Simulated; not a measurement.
# BSiH₃ (triplet): correlated methods under varied settings at a displaced geometry (v2)

Aim: run BSiH₃ (triplet) at one geometry under a spread of methods and options, and see what each costs and gives.

Program: an electronic-structure code, Gaussian basis. Level of theory: the settings change from run to run. These are calculated values, not measurements.

23 further runs of the same task are left out: 3 for a known fault of the program, 7 that didn't finish, 13 set aside as unsound or not needed.

### 1 What is computed

The geometry is a PBE0/def2-TZVP stationary point (not a proven minimum) with its atoms shifted at random (size 0.100 Å).

5 atoms, charge 0, spin multiplicity 3.

Atoms are counted from 1 here; the program's logs count them from 0.

Bond lengths: Si1–B2 1.933 Å, Si1–H3 1.484 Å, B2–H4 1.124 Å, B2–H5 1.334 Å. Angles: B2–Si1–H3 122.6°, Si1–B2–H4 117.3°, Si1–B2–H5 121.2°, H4–B2–H5 119.2°.

### 2 HF/cc-pVDZ

in.yaml

```yaml
crystal:
  periodic: [false, false, false]
  atoms:
    - {symbol: Si, position_ang: [0.047367, -0.083233, 0.594182]}
    - {symbol: B, position_ang: [-0.117507, 0.101018, -1.323076]}
    - {symbol: H, position_ang: [-0.040886, 1.073648, 1.519465]}
    - {symbol: H, position_ang: [0.042222, 1.124961, -1.758393]}
    - {symbol: H, position_ang: [-0.060836, -0.962880, -2.126430]}
basis:
  gaussian: {orbitals: cc-pVDZ}
magnetization: {spin_polarized: false, initial_magnetization: 2}
hamiltonian: {xc: hf, pseudopotentials: {relativity: scalar}}
scf: {lower_state_search: light}
output: {forces: true, orbitals: {seedname: orbitals}}
```

The run is started by

```
$ dft run in.yaml --threads 1 --pin off --events-out ev --progress --plain --max-ram 2393MiB
```

Log:

```text
Functional definition: HF
  name "HF"
  cite "Fock, Z. Phys. 61, 126 (1930) doi:10.1007/BF01340294"
  parent pbe
  exchange = exact_x
  correlation = 0
444 factors; integrals over basis functions are off by at most 1.3e-3 eV
mean field evaluation 1: about -8592.0712 eV, gradient 1.2e1 eV
mean field evaluation 2: about -8592.1084 eV, gradient 1.2e1 eV
mean field evaluation 4: about -8593.3793 eV, gradient 1.9e0 eV
mean field evaluation 8: about -8593.4640 eV, gradient 4.4e-1 eV
mean field evaluation 16: about -8504.4186 eV, gradient 1.7e2 eV
mean field -8593.47060128 eV, -315.8042197336 hartree, gradient 2.5e-5 eV, S^2 2.000000; 0 other end points of the search recorded, 0 dependent functions left out
the calculation of the forces begins
reference -8593.47060128 eV, -315.8042197336 hartree; 12, 10 occupied and 35, 37 virtual orbitals, 444 factors
Total energy: -8593.47060128 eV, -315.8042197336 hartree
Relativity: scalar
Atom 0 at     0.047367    -0.083233     0.594182 Å, force    -0.340167    -0.327515     0.656535 eV/Å
Atom 1 at    -0.117507     0.101018    -1.323076 Å, force     0.757977    -3.848375    -1.184443 eV/Å
Atom 2 at    -0.040886     1.073648     1.519465 Å, force     0.110908     0.112494     0.053591 eV/Å
Atom 3 at     0.042222     1.124961    -1.758393 Å, force    -0.159728     2.082970    -1.069253 eV/Å
Atom 4 at    -0.060836    -0.962880    -2.126430 Å, force    -0.368990     1.980426     1.543569 eV/Å
Dipole moment:    -0.006649     0.025777     0.110132 e Å
```

It took 0.33 s on 1 thread of Arm Neoverse V2, shared host.

### 3 NEVPT2(2,5)/cc-pVDZ

in.yaml: that of step 2 with these lines changed.

```diff
@@ -11,4 +11,3 @@
 magnetization: {spin_polarized: false, initial_magnetization: 2}
-hamiltonian: {xc: hf, pseudopotentials: {relativity: scalar}}
-scf: {lower_state_search: light}
-output: {forces: true, orbitals: {seedname: orbitals}}
+correlation: {method: sc_nevpt2, electrons: valence, active_space: {window: {electrons: 2, orbitals: 5}, states: [{multiplicity: 3, weights: [1, 1]}], root: 1}}
+output: {forces: true}
```

Same command.

Log (excerpt; [...] marks lines left out):

```text
Functional definition: HF
  name "HF"
  cite "Fock, Z. Phys. 61, 126 (1930) doi:10.1007/BF01340294"
  parent pbe
[...]
886 factors; integrals over basis functions are off by at most 2.0e-7 eV
[...]
mean field -8578.53456798 eV, -315.2553306336 hartree, gradient 2.2e-6 eV, S^2 2.000000; 0 other end points of the search recorded, 0 dependent functions left out
reference -8578.53456798 eV, -315.2553306336 hartree; 12, 10 occupied and 35, 37 virtual orbitals, 886 factors
state -8578.52732938 eV, -315.2550646200 hartree
state -8574.53827506 eV, -315.1084695776 hartree
state -8578.52732938 eV, -315.2550646200 hartree; corrected -8582.80390033 eV, -315.4122257035 hartree
state -8574.53827506 eV, -315.1084695776 hartree; corrected -8579.05776471 eV, -315.2745577590 hartree
[...]
Total energy: -8579.05776471 eV, -315.2745577590 hartree
Atom 0 at     0.047367    -0.083233     0.594182 Å, force     1.585120     0.325761     2.361128 eV/Å
Atom 1 at    -0.117507     0.101018    -1.323076 Å, force    -1.762988    -4.445820    -3.940600 eV/Å
Atom 2 at    -0.040886     1.073648     1.519465 Å, force    -0.801380    -0.086399     0.469398 eV/Å
Atom 3 at     0.042222     1.124961    -1.758393 Å, force     1.268825     2.428782    -0.453542 eV/Å
Atom 4 at    -0.060836    -0.962880    -2.126430 Å, force    -0.289577     1.777676     1.563616 eV/Å
Dipole moment:    -0.036251    -0.042590     0.702262 e Å
```

It took 1.7 s on 1 thread of Arm Neoverse V2, shared host.

From the report: 25 determinants; active occupations (of the averaged states) 0.99, 0.50, 0.50, 0.01, 0.00.

### 4 CCSD(T) on ROHF/cc-pVDZ

in.yaml: that of step 3 with these lines changed.

```diff
@@ -11,3 +11,4 @@
 magnetization: {spin_polarized: false, initial_magnetization: 2}
-correlation: {method: sc_nevpt2, electrons: valence, active_space: {window: {electrons: 2, orbitals: 5}, states: [{multiplicity: 3, weights: [1, 1]}], root: 1}}
-output: {forces: true}
+correlation: {method: ccsd_t, electrons: outside_noble_gas}
+accuracy: high
+scf: {omitted_lower_state_checks: [cluster_reference]}
```

The command is unchanged.

Log (excerpt; [...] marks lines left out):

```text
Functional definition: HF
  name "HF"
  cite "Fock, Z. Phys. 61, 126 (1930) doi:10.1007/BF01340294"
  parent pbe
[...]
1035 factors; integrals over basis functions are off by at most 3.9e-9 eV
[...]
mean field -8578.53456802 eV, -315.2553306350 hartree, gradient 1.1e-8 eV, S^2 2.000000; 0 other end points of the search recorded, 0 dependent functions left out
6 core orbitals not correlated: weight in the atoms' cores, before any rotation towards them, 1.000 or more for the frozen orbitals, at most 0.000 for the correlated occupied ones
reference -8578.53456802 eV, -315.2553306350 hartree; 6, 4 occupied and 35, 37 virtual orbitals, 1035 factors
second order -4.15425555 eV of doubles, -0.03538140 eV of singles
cycle   1  -4.90736347 eV  change   -7.2e-1 eV  update   6.9e-2
[...]
cycle  27  -5.20335689 eV  change   4.2e-10 eV  update  6.7e-10
perturbative correction -0.14651872 eV, -0.0053844635 hartree
Total energy: -8583.88444363 eV, -315.4519349375 hartree
Checks for a lower state left out: cluster_reference
```

It took 2.1 s on 1 thread of Arm Neoverse V2, shared host.

From the report: correlation -5.3499 eV; T1 0.027; largest double amplitude 0.03.

### 5 CASSCF(2,5)/cc-pVDZ

in.yaml: that of step 4 with these lines changed.

```diff
@@ -11,4 +11,3 @@
 magnetization: {spin_polarized: false, initial_magnetization: 2}
-correlation: {method: ccsd_t, electrons: outside_noble_gas}
-accuracy: high
-scf: {omitted_lower_state_checks: [cluster_reference]}
+correlation: {active_space: {window: {electrons: 2, orbitals: 5}}}
+scf: {lower_state_search: off}
```

Launched as before.

Log:

```text
Functional definition: HF
  name "HF"
  cite "Fock, Z. Phys. 61, 126 (1930) doi:10.1007/BF01340294"
  parent pbe
  exchange = exact_x
  correlation = 0
these checks for a lower state are left out or cut short: stability, starts, cluster_reference, orbital_swaps, neighbouring_geometries, increment
444 factors; integrals over basis functions are off by at most 1.3e-3 eV
mean field evaluation 1: about -8577.1328 eV, gradient 1.2e1 eV
mean field evaluation 2: about -8577.1701 eV, gradient 1.2e1 eV
mean field evaluation 4: about -8578.4432 eV, gradient 1.9e0 eV
mean field evaluation 8: about -8578.5280 eV, gradient 4.3e-1 eV
mean field evaluation 16: about -8578.5345 eV, gradient 2.9e-6 eV
mean field -8578.53454451 eV, -315.2553297710 hartree, gradient 2.9e-6 eV, S^2 2.000000; 0 other end points of the search recorded, 0 dependent functions left out
reference -8578.53454451 eV, -315.2553297710 hartree; 12, 10 occupied and 35, 37 virtual orbitals, 444 factors
state -8578.65088657 eV, -315.2596052630 hartree
Total energy: -8578.65088657 eV, -315.2596052630 hartree
Checks for a lower state left out: stability, starts, cluster_reference, orbital_swaps, neighbouring_geometries, increment
```

Run time: 0.33 s. Hardware: 1 thread of Arm Neoverse V2, shared host.

From the report: 25 determinants; active occupations 0.99, 0.99, 0.01, 0.01, 0.00.

### 6 HF/6-31G*

in.yaml: that of step 5 with these lines changed.

```diff
@@ -9,5 +9,5 @@
 basis:
-  gaussian: {orbitals: cc-pVDZ}
-magnetization: {spin_polarized: false, initial_magnetization: 2}
-correlation: {active_space: {window: {electrons: 2, orbitals: 5}}}
-scf: {lower_state_search: off}
+  gaussian: {orbitals: "6-31G*"}
+magnetization: {spin_polarized: true, initial_magnetization: 2}
+hamiltonian: {xc: hf}
+output: {orbitals: {seedname: orbitals}}
```

Same command.

Log:

```text
Functional definition: HF
  name "HF"
  cite "Fock, Z. Phys. 61, 126 (1930) doi:10.1007/BF01340294"
  parent pbe
  exchange = exact_x
  correlation = 0
402 factors; integrals over basis functions are off by at most 8.0e-4 eV
mean field evaluation 1: about -8576.7910 eV, gradient 9.2e0 eV
mean field evaluation 2: about -8576.8169 eV, gradient 9.2e0 eV
mean field evaluation 4: about -8577.9614 eV, gradient 1.4e0 eV
mean field evaluation 8: about -8578.0654 eV, gradient 1.7e-1 eV
mean field -8578.06671554 eV, -315.2381373735 hartree, gradient 2.1e-5 eV, S^2 2.007690; 0 other end points of the search recorded, 0 dependent functions left out
reference -8578.06671554 eV, -315.2381373735 hartree; 12, 10 occupied and 28, 30 virtual orbitals, 402 factors
Total energy: -8578.06671554 eV, -315.2381373735 hartree
```

Wall time 0.18 s (1 thread of Arm Neoverse V2, shared host).

From the report: ⟨S²⟩ of the determinant 2.008 (pure triplet: 2.00).

### 7 BCCD on ROHF/def2-SVP

in.yaml: that of step 6 with these lines changed.

```diff
@@ -9,5 +9,6 @@
 basis:
-  gaussian: {orbitals: "6-31G*"}
-magnetization: {spin_polarized: true, initial_magnetization: 2}
-hamiltonian: {xc: hf}
-output: {orbitals: {seedname: orbitals}}
+  gaussian: {orbitals: def2-SVP}
+magnetization: {spin_polarized: false, initial_magnetization: 2}
+correlation: {method: bccd, electrons: outside_noble_gas}
+accuracy: high
+output: {forces: true}
```

Launched as before.

Log (excerpt; [...] marks lines left out):

```text
Functional definition: HF
  name "HF"
  cite "Fock, Z. Phys. 61, 126 (1930) doi:10.1007/BF01340294"
  parent pbe
[...]
971 factors; integrals over basis functions are off by at most 3.8e-9 eV
[...]
mean field -8575.44545356 eV, -315.1418077725 hartree, gradient 1.6e-8 eV, S^2 2.000000; 0 other end points of the search recorded, 0 dependent functions left out
6 core orbitals not correlated: weight in the atoms' cores, before any rotation towards them, 1.000 or more for the frozen orbitals, at most 0.000 for the correlated occupied ones
reference -8575.44545356 eV, -315.1418077725 hartree; 6, 4 occupied and 35, 37 virtual orbitals, 971 factors
second order -4.13075629 eV of doubles, -0.03366969 eV of singles
cycle   1  -4.87799981 eV  change   -7.1e-1 eV  update   6.8e-2
[...]
cycle  26  -5.14145571 eV  change   1.2e-10 eV  update  9.7e-10
[...]
Total energy: -8580.58690927 eV, -315.3307527848 hartree
Atom 0 at     0.047367    -0.083233     0.594182 Å, force    -0.328961    -0.270262     0.293268 eV/Å
Atom 1 at    -0.117507     0.101018    -1.323076 Å, force     0.623678    -3.977631    -0.797438 eV/Å
Atom 2 at    -0.040886     1.073648     1.519465 Å, force     0.108117     0.147470     0.099435 eV/Å
Atom 3 at     0.042222     1.124961    -1.758393 Å, force    -0.076392     2.287372    -1.036147 eV/Å
Atom 4 at    -0.060836    -0.962880    -2.126430 Å, force    -0.326441     1.813051     1.440881 eV/Å
Dipole moment:     0.005290     0.035438     0.164651 e Å
```

It took 7.5 s on 1 thread of Arm Neoverse V2, shared host.

From the report: correlation -5.1415 eV; largest double amplitude 0.04.

### 8 MP2 on ROHF/6-31G*

in.yaml: that of step 7 with these lines changed.

```diff
@@ -9,6 +9,5 @@
 basis:
-  gaussian: {orbitals: def2-SVP}
+  gaussian: {orbitals: "6-31G*"}
 magnetization: {spin_polarized: false, initial_magnetization: 2}
-correlation: {method: bccd, electrons: outside_noble_gas}
+correlation: {method: mp2, electrons: all}
 accuracy: high
-output: {forces: true}
```

Launched as before.

Log:

```text
Functional definition: HF
  name "HF"
  cite "Fock, Z. Phys. 61, 126 (1930) doi:10.1007/BF01340294"
  parent pbe
  exchange = exact_x
  correlation = 0
826 factors; integrals over basis functions are off by at most 3.6e-9 eV
mean field evaluation 1: about -8576.7906 eV, gradient 1.1e1 eV
mean field evaluation 2: about -8576.8207 eV, gradient 1.1e1 eV
mean field evaluation 4: about -8577.9469 eV, gradient 1.5e0 eV
mean field evaluation 8: about -8578.0083 eV, gradient 3.6e-1 eV
mean field evaluation 16: about -8578.0122 eV, gradient 1.6e-8 eV
mean field -8578.01216730 eV, -315.2361327629 hartree, gradient 2.6e-8 eV, S^2 2.000000; 0 other end points of the search recorded, 0 dependent functions left out
mean field evaluation 32: about -8578.0667 eV, gradient 2.1e-4 eV
reference -8578.01216730 eV, -315.2361327629 hartree; 12, 10 occupied and 28, 30 virtual orbitals, 826 factors
second order -3.91331117 eV of doubles, -0.03246416 eV of singles
Total energy: -8581.95794263 eV, -315.3811373316 hartree
```

It took 0.42 s on 1 thread of Arm Neoverse V2, shared host.

### 9 CASSCF(4,3)/cc-pVDZ

in.yaml: that of step 8 with these lines changed.

```diff
@@ -9,5 +9,6 @@
 basis:
-  gaussian: {orbitals: "6-31G*"}
+  gaussian: {orbitals: cc-pVDZ}
 magnetization: {spin_polarized: false, initial_magnetization: 2}
-correlation: {method: mp2, electrons: all}
-accuracy: high
+correlation: {active_space: {window: {electrons: 4, orbitals: 3}}}
+scf: {lower_state_search: off}
+output: {forces: true}
```

The command is unchanged.

Log (excerpt; [...] marks lines left out):

```text
Functional definition: HF
  name "HF"
  cite "Fock, Z. Phys. 61, 126 (1930) doi:10.1007/BF01340294"
  parent pbe
[...]
444 factors; integrals over basis functions are off by at most 1.3e-3 eV
[...]
mean field -8578.53454451 eV, -315.2553297710 hartree, gradient 2.9e-6 eV, S^2 2.000000; 0 other end points of the search recorded, 0 dependent functions left out
reference -8578.53454451 eV, -315.2553297710 hartree; 12, 10 occupied and 35, 37 virtual orbitals, 444 factors
state -8578.53454451 eV, -315.2553297710 hartree
[...]
Total energy: -8578.53454451 eV, -315.2553297710 hartree
Atom 0 at     0.047367    -0.083233     0.594182 Å, force    -0.337610    -0.338968     0.672011 eV/Å
Atom 1 at    -0.117507     0.101018    -1.323076 Å, force     0.755204    -3.849377    -1.198788 eV/Å
Atom 2 at    -0.040886     1.073648     1.519465 Å, force     0.110107     0.121673     0.061036 eV/Å
Atom 3 at     0.042222     1.124961    -1.758393 Å, force    -0.158895     2.086916    -1.074309 eV/Å
Atom 4 at    -0.060836    -0.962880    -2.126430 Å, force    -0.368806     1.979756     1.540051 eV/Å
Dipole moment:    -0.006732     0.025896     0.110420 e Å
Checks for a lower state left out: stability, starts, cluster_reference, orbital_swaps, neighbouring_geometries, increment
```

Wall time 0.3 s (1 thread of Arm Neoverse V2, shared host).

From the report: 9 determinants; active occupations 2.00, 1.00, 1.00. With so small a space the active step adds no correlation: the energy is the mean field's.

### 10 CCSD(T) on UHF/cc-pVDZ

in.yaml: that of step 9 with these lines changed.

```diff
@@ -10,5 +10,4 @@
   gaussian: {orbitals: cc-pVDZ}
-magnetization: {spin_polarized: false, initial_magnetization: 2}
-correlation: {active_space: {window: {electrons: 4, orbitals: 3}}}
-scf: {lower_state_search: off}
+magnetization: {spin_polarized: true, initial_magnetization: 2}
+correlation: {method: ccsd_t, electrons: all}
 output: {forces: true}
```

The command is unchanged.

Log (excerpt; [...] marks lines left out):

```text
Functional definition: HF
  name "HF"
  cite "Fock, Z. Phys. 61, 126 (1930) doi:10.1007/BF01340294"
  parent pbe
[...]
444 factors; integrals over basis functions are off by at most 1.3e-3 eV
[...]
mean field -8578.59498236 eV, -315.2575508212 hartree, gradient 1.8e-6 eV, S^2 2.008436; 0 other end points of the search recorded, 0 dependent functions left out
reference -8578.59498236 eV, -315.2575508212 hartree; 12, 10 occupied and 35, 37 virtual orbitals, 444 factors
second order -4.34773300 eV of doubles, -0.00000000 eV of singles
cycle   1  -5.05381201 eV  change   -7.1e-1 eV  update   6.9e-2
[...]
cycle  15  -5.35471598 eV  change   -4.5e-8 eV  update   8.5e-7
perturbative correction -0.15174466 eV, -0.0055765134 hartree
[...]
Total energy: -8584.10144300 eV, -315.4599095172 hartree
Atom 0 at     0.047367    -0.083233     0.594182 Å, force    -0.294651    -0.452036     0.422230 eV/Å
Atom 1 at    -0.117507     0.101018    -1.323076 Å, force     0.580652    -3.958378    -0.971231 eV/Å
Atom 2 at    -0.040886     1.073648     1.519465 Å, force     0.097205     0.304767     0.216496 eV/Å
Atom 3 at     0.042222     1.124961    -1.758393 Å, force    -0.062487     2.373136    -1.055762 eV/Å
Atom 4 at    -0.060836    -0.962880    -2.126430 Å, force    -0.320720     1.732510     1.388267 eV/Å
Dipole moment:     0.007227     0.034239     0.177738 e Å
```

Run time: 11 s. Hardware: 1 thread of Arm Neoverse V2, shared host.

From the report: ⟨S²⟩ of the determinant 2.008 (pure triplet: 2.00); correlation -5.5065 eV; T1 0.017; largest double amplitude 0.03.

### 11 The runs in one table

Where basis and cores are those of an earlier UCCSDT(Q)/cc-pVDZ run (-8583.9268 eV), and the state is the same kind, the miss against it is given.

| level | correlated | functions | energy (eV) | from UCCSDT(Q) (meV) | time |
| --- | --- | --- | --- | --- | --- |
| HF/cc-pVDZ (relativity set) |  | 47 | -8593.4706 |  | 0.33 s |
| NEVPT2(2,5)/cc-pVDZ (excited root 1 of an average) | valence | 47 | -8579.0578 |  | 1.7 s |
| CCSD(T) on ROHF/cc-pVDZ | outside noble gas | 47 | -8583.8844 | 42.4 | 2.1 s |
| CASSCF(2,5)/cc-pVDZ |  | 47 | -8578.6509 | 5276.0 | 0.33 s |
| HF/6-31G* |  | 40 | -8578.0667 |  | 0.18 s |
| BCCD on ROHF/def2-SVP | outside noble gas | 47 | -8580.5869 |  | 7.5 s |
| MP2 on ROHF/6-31G* | all | 40 | -8581.9579 |  | 0.42 s |
| CASSCF(4,3)/cc-pVDZ |  | 47 | -8578.5345 | 5392.3 | 0.3 s |
| CCSD(T) on UHF/cc-pVDZ | all | 47 | -8584.1014 |  | 11 s |

### 12 Results

| quantity | value |
| --- | --- |
| runs | 9 |
| quickest | HF/6-31G*, 0.18 s |
| slowest | CCSD(T) on UHF/cc-pVDZ, 11 s |

Total energies in different bases, with other cores or another treatment of relativity can't be set against each other. CCSD(T) on UHF/cc-pVDZ took 58 times as long as HF/6-31G*; the jobs differ in more than the method. Hartree-Fock, CASSCF and CASCI lack dynamic correlation by design.
